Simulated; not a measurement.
We consider cubic perovskite BaSnO3, described by PBE+SOC (PAW).

Numerical settings: plane-wave cutoff 520 eV, 8×8×8 k mesh, Fermi–Dirac smearing 0.01 eV, PAW data made under PBE.

The cell is scaled about its equilibrium volume:

```csv
V (Å³/atom),P (GPa),smallest gap on the k mesh (eV)
13.689,9.68,1.245
13.981,6.06,0.978
14.272,2.85,0.724
14.563,0.00,0.483
14.854,-2.53,0.253
15.146,-4.74,0.037
15.437,-6.66,0.000
```

Measured, for comparison: band gap 2.95 eV (temperature not stated, no zero-point or thermal correction, indirect, from the absorption edge of a single crystal; as tabulated in Kim et al. (2012), arXiv:1207.0764).

Note: the relaxation could not lower the start's symmetry, so the cell can be a saddle point above a distorted one.
